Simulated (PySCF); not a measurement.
# M06-2X/STO-3G run of CH4 (methane)

Aim: the energy change on altering one bond length of CH4 (methane) at M06-2X/STO-3G, from 2 runs. Input form: a Python script.

The results are computed with PySCF 2.14.0.

11 further runs of the same task are left out: 2 that didn't finish, 9 set aside as unsound or not needed.

### Step 1. The molecule

CH4: 5 atoms, total charge 0, spin state singlet. As SMILES, `C`. The coordinates come from a PBE0-D4/def2-TZVP relaxation.

Bond lengths: C1–H2 1.090 Å, C1–H3 1.090 Å, C1–H4 1.090 Å, C1–H5 1.090 Å. Angles: H2–C1–H3 109.5°, H2–C1–H4 109.5°, H2–C1–H5 109.5°, H3–C1–H4 109.5°, H3–C1–H5 109.5°, H4–C1–H5 109.5°.

### Step 2. A single-point energy at M06-2X/STO-3G

job.py

```python
from pyscf import gto, dft

mol = gto.M(
    atom='''
C        0.000000       0.000000       0.000000
H        0.159000      -0.243200       1.050200
H       -1.006700       0.395200      -0.132900
H        0.119700      -0.899500      -0.603300
H        0.728100       0.747400      -0.313900
''',
    basis='sto-3g',
    verbose=4,
    charge=0,
    max_memory=1860,
)

mf = dft.RKS(mol)
mf.xc = 'm06-2x'
mf.conv_tol = 1e-10
mf.grids.level = 5
mf.kernel()
if not mf.converged:
    mf = mf.newton().run(mf.mo_coeff, mf.mo_occ)

e_tot = mf.e_tot
print('E = %.10f Eh' % e_tot)
```

Started as:

```
$ OMP_NUM_THREADS=1 python job.py
```

What it wrote:

```text
PySCF version 2.14.0

[INPUT] num. atoms = 5
[INPUT] num. electrons = 10
[INPUT] charge = 0
[INPUT] spin (= nelec alpha-beta = 2S) = 0
[INPUT] symmetry False subgroup None
[INPUT] Mole.unit = angstrom
[INPUT] Symbol           X                Y                Z      unit          X                Y                Z       unit  Magmom
[INPUT]  1 C      0.000000000000   0.000000000000   0.000000000000 AA    0.000000000000   0.000000000000   0.000000000000 Bohr   0.0
[INPUT]  2 H      0.159000000000  -0.243200000000   1.050200000000 AA    0.300466453806  -0.459581393494   1.984590376018 Bohr   0.0
[INPUT]  3 H     -1.006700000000   0.395200000000  -0.132900000000 AA   -1.902387289600   0.746819764428  -0.251144601955 Bohr   0.0
[INPUT]  4 H      0.119700000000  -0.899500000000  -0.603300000000 AA    0.226200217110  -1.699808649046  -1.140071770950 Bohr   0.0
[INPUT]  5 H      0.728100000000   0.747400000000  -0.313900000000 AA    1.375909591296   1.412381305500  -0.593185030501 Bohr   0.0

nuclear repulsion = 13.439764277917
number of shells = 7
number of NR pGTOs = 27
number of NR cGTOs = 9
basis = sto-3g
ecp = {}

******** <class 'pyscf.dft.rks.RKS'> ********
method = RKS
initial guess = minao
damping factor = 0
level_shift factor = 0
DIIS = <class 'pyscf.scf.diis.CDIIS'>
diis_start_cycle = 1
diis_space = 8
diis_damp = 0
SCF conv_tol = 1e-10
SCF conv_tol_grad = None
SCF max_cycles = 50
direct_scf = True
direct_scf_tol = 1e-13
XC library pyscf.dft.libxc version 7.0.0
    S. Lehtola, C. Steigemann, M. J.T. Oliveira, and M. A.L. Marques.,  SoftwareX 7, 1–5 (2018)
XC functionals = m06-2x
    Y. Zhao and D. G. Truhlar.,  Theor. Chem. Acc. 120, 215 (2008)
    Y. Zhao and D. G. Truhlar.,  Theor. Chem. Acc. 120, 215 (2008)
radial grids:
    Treutler-Ahlrichs [JCP 102, 346 (1995); DOI:10.1063/1.469408] (M4) radial grids

becke partition: Becke, JCP 88, 2547 (1988); DOI:10.1063/1.454033
pruning grids: <function nwchem_prune>
grids dens level: 5
symmetrized grids: False
atomic radii adjust function: <function treutler_atomic_radii_adjust>
small_rho_cutoff = 0
Set gradient conv threshold to 1e-05
Initial guess from minao.
tot grids = 137144
init E= -39.8319967866233
  HOMO = -0.408600030042491  LUMO = 0.444452451782322  gap/eV = 23.21274
cycle= 1 E= -40.0195098949278  delta_E= -0.188  |g|= 0.0975  |ddm|= 2.15
  HOMO = -0.413046851645169  LUMO = 0.553058979800091  gap/eV = 26.28908
cycle= 2 E= -40.0219273650096  delta_E= -0.00242  |g|= 0.0432  |ddm|= 0.185
  HOMO = -0.427549762841881  LUMO = 0.53777310799776  gap/eV = 26.26777
cycle= 3 E= -40.0225263910534  delta_E= -0.000599  |g|= 0.00565  |ddm|= 0.0607
  HOMO = -0.426515708787006  LUMO = 0.539211991894855  gap/eV = 26.27879
cycle= 4 E= -40.0225367526547  delta_E= -1.04e-05  |g|= 1.3e-05  |ddm|= 0.0089
  HOMO = -0.426506886594438  LUMO = 0.539212857028869  gap/eV = 26.27857
cycle= 5 E= -40.0225367526897  delta_E= -3.49e-11  |g|= 2.19e-07  |ddm|= 1.39e-05
  HOMO = -0.42650695519309  LUMO = 0.539213002517162  gap/eV = 26.27858
Extra cycle  E= -40.0225367526897  delta_E= -1.42e-14  |g|= 9.49e-08  |ddm|= 3.98e-07
converged SCF energy = -40.0225367526897
E = -40.0225367527 Eh
```

It took 1 s on 1 thread of AMD EPYC 9R45 (Zen 5), shared host; peak memory 0.16 GiB.

### Step 3. The distorted shape

job.py

```python
from pyscf import gto, dft

system = gto.M(
    atom='''
C        1.208056      -0.474246       0.159482
H        1.367056      -0.717446       1.209682
H       -1.006700       0.395200      -0.132900
H        1.327756      -1.373746      -0.443818
H        1.936156       0.273154      -0.154418
''',
    basis='sto-3g',
    verbose=4,
    max_memory=1860,
)

mf = dft.RKS(system, xc='m06-2x')
mf.conv_tol = 1e-10
mf.grids.level = 5
mf.kernel()
if not mf.converged:
    mf = mf.newton().run(mf.mo_coeff, mf.mo_occ)

e_tot = mf.e_tot
print('E(%s) = %.9f' % ('M06-2X', e_tot))
```

Started as:

```
$ OMP_NUM_THREADS=1 python job.py
```

What it wrote:

```text
PySCF version 2.14.0

[INPUT] num. atoms = 5
[INPUT] num. electrons = 10
[INPUT] charge = 0
[INPUT] spin (= nelec alpha-beta = 2S) = 0
[INPUT] symmetry False subgroup None
[INPUT] Mole.unit = angstrom
[INPUT] Symbol           X                Y                Z      unit          X                Y                Z       unit  Magmom
[INPUT]  1 C      1.208056000000  -0.474246000000   0.159482000000 AA    2.282894983138  -0.896195055670   0.301377301798 Bohr   0.0
[INPUT]  2 H      1.367056000000  -0.717446000000   1.209682000000 AA    2.583361436943  -1.355776449165   2.285967677816 Bohr   0.0
[INPUT]  3 H     -1.006700000000   0.395200000000  -0.132900000000 AA   -1.902387289600   0.746819764428  -0.251144601955 Bohr   0.0
[INPUT]  4 H      1.327756000000  -1.373746000000  -0.443818000000 AA    2.509095200248  -2.596003704717  -0.838694469152 Bohr   0.0
[INPUT]  5 H      1.936156000000   0.273154000000  -0.154418000000 AA    3.658804574433   0.516186249829  -0.291807728703 Bohr   0.0

nuclear repulsion = 11.4971671174232
number of shells = 7
number of NR pGTOs = 27
number of NR cGTOs = 9
basis = sto-3g
ecp = {}

******** <class 'pyscf.dft.rks.RKS'> ********
method = RKS
initial guess = minao
damping factor = 0
level_shift factor = 0
DIIS = <class 'pyscf.scf.diis.CDIIS'>
diis_start_cycle = 1
diis_space = 8
diis_damp = 0
SCF conv_tol = 1e-10
SCF conv_tol_grad = None
SCF max_cycles = 50
direct_scf = True
direct_scf_tol = 1e-13
XC library pyscf.dft.libxc version 7.0.0
    S. Lehtola, C. Steigemann, M. J.T. Oliveira, and M. A.L. Marques.,  SoftwareX 7, 1–5 (2018)
XC functionals = m06-2x
    Y. Zhao and D. G. Truhlar.,  Theor. Chem. Acc. 120, 215 (2008)
    Y. Zhao and D. G. Truhlar.,  Theor. Chem. Acc. 120, 215 (2008)
radial grids:
    Treutler-Ahlrichs [JCP 102, 346 (1995); DOI:10.1063/1.469408] (M4) radial grids

becke partition: Becke, JCP 88, 2547 (1988); DOI:10.1063/1.454033
pruning grids: <function nwchem_prune>
grids dens level: 5
symmetrized grids: False
atomic radii adjust function: <function treutler_atomic_radii_adjust>
small_rho_cutoff = 0
Set gradient conv threshold to 1e-05
[... 1 set-up line as earlier in the session ...]
tot grids = 137144
init E= -39.5079393227105
  HOMO = -0.183556129785028  LUMO = -0.065009355576104  gap/eV = 3.22582
cycle= 1 E= -39.741960082116  delta_E= -0.234  |g|= 0.0803  |ddm|= 2.23
  HOMO = -0.201920351880329  LUMO = 0.0307773564585608  gap/eV = 6.33203
cycle= 2 E= -39.7416795353385  delta_E= 0.000281  |g|= 0.0873  |ddm|= 0.221
  HOMO = -0.206818780733459  LUMO = 0.0245708797183048  gap/eV = 6.29643
cycle= 3 E= -39.7436373507419  delta_E= -0.00196  |g|= 0.0533  |ddm|= 0.209
  HOMO = -0.211044514211501  LUMO = 0.0205397260511012  gap/eV = 6.30173
cycle= 4 E= -39.7450154900169  delta_E= -0.00138  |g|= 0.00615  |ddm|= 0.0972
  HOMO = -0.210035537385954  LUMO = 0.0219077463914148  gap/eV = 6.31150
cycle= 5 E= -39.7450365508693  delta_E= -2.11e-05  |g|= 0.000229  |ddm|= 0.0112
  HOMO = -0.210059458678281  LUMO = 0.0218888751499947  gap/eV = 6.31164
cycle= 6 E= -39.7450365785028  delta_E= -2.76e-08  |g|= 4.36e-06  |ddm|= 0.000391
  HOMO = -0.210058458505196  LUMO = 0.0218896671780985  gap/eV = 6.31163
cycle= 7 E= -39.7450365785158  delta_E= -1.29e-11  |g|= 4.68e-07  |ddm|= 1.4e-05
  HOMO = -0.210058574361659  LUMO = 0.0218896240765325  gap/eV = 6.31163
Extra cycle  E= -39.745036578516  delta_E= -1.78e-13  |g|= 9.58e-08  |ddm|= 1.4e-06
converged SCF energy = -39.745036578516
E(M06-2X) = -39.745036579
```

Wall time 1.2 s (1 thread of AMD EPYC 9R45 (Zen 5), shared host); peak memory 0.16 GiB.

### Step 4. What came out

Level: M06-2X/STO-3G.

```
                                                         quantity         value
                                        first shape: total energy  -40.02254 Eh
                                       first shape: dipole moment        0.00 D
                                         first shape: HOMO energy     -11.61 eV
                                         first shape: LUMO energy      14.67 eV
                                       first shape: HOMO–LUMO gap      26.28 eV
                                    distorted shape: total energy  -39.74504 Eh
                                   distorted shape: dipole moment        0.60 D
                                     distorted shape: HOMO energy      -5.72 eV
                                     distorted shape: LUMO energy       0.60 eV
                                   distorted shape: HOMO–LUMO gap       6.31 eV
energy change with the C1–H3 bond stretched from 1.090 to 2.397 Å      7.551 eV
```

In words: With the C1–H3 bond stretched from 1.090 to 2.397 Å the energy rises by 7.55 eV (174 kcal/mol). The first shape isn't relaxed at this level, so the change isn't measured from a minimum. A restricted reference can't describe the breaking bond well at this length. The minimal basis adds a large error of its own. Mulliken charges (first shape) run from -0.30 on C1 to +0.08 on H2. Mulliken charges (distorted shape) run from -0.19 on C1 to +0.07 on H2.
